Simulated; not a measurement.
## Property card for Tl

Tl:
```yaml
crystal:
  lattice:
    - [3.46114, 0.00000, 0.00000]
    - [-1.73057, 2.99744, 0.00000]
    - [0.00000, 0.00000, 5.51240]
  atoms:
    - { symbol: Tl, position: [0.33333, 0.66667, 0.75000] }
    - { symbol: Tl, position: [0.66667, 0.33333, 0.25000] }
```

Space group P6_3/mmc (No. 194), hcp (Mg type); conventional cell a = b = 3.461 Å, c = 5.512 Å, α = β = 90.00°, γ = 120.00°.

Method: DFT-PBEsol with PAW potentials. Geometry: relaxed at this level of theory. Other levels are named where they apply.

**Cell and energy**

- Volume per atom = 28.59 Å³
- Density = 11.87 g/cm³

**Electronic structure**

- Electronic character: metallic (no gap)
- Density of states at the Fermi level: 0.39 states/eV per atom (mean over ±0.08 eV)

Measured values beside these (the calculation is for a static lattice, so differences also hold thermal and zero-point effects unless the basis says static lattice):

| quantity | measured | PBEsol | basis and source |
|---|---|---|---|
| V (Å³/atom) | 27.99 | 28.59 | static lattice; 0 K; as given in K. Lejaeghere, V. Van Speybroeck, G. Van Oost et al., Critical reviews in solid state and materials sciences (2013), arXiv:1204.2733 |

The PBEsol relaxation kept the symmetry of its start. Axis ratios of metals converge slowly with the k-mesh, so a and c are less sure than the volume. Spin–orbit coupling is left out wherever it is not named.

Potentials: the earlier of the program's two PAW sets. The files were generated under PBE; for other functionals the program regenerates the frozen cores, and for LDA and PBEsol the local potential too.
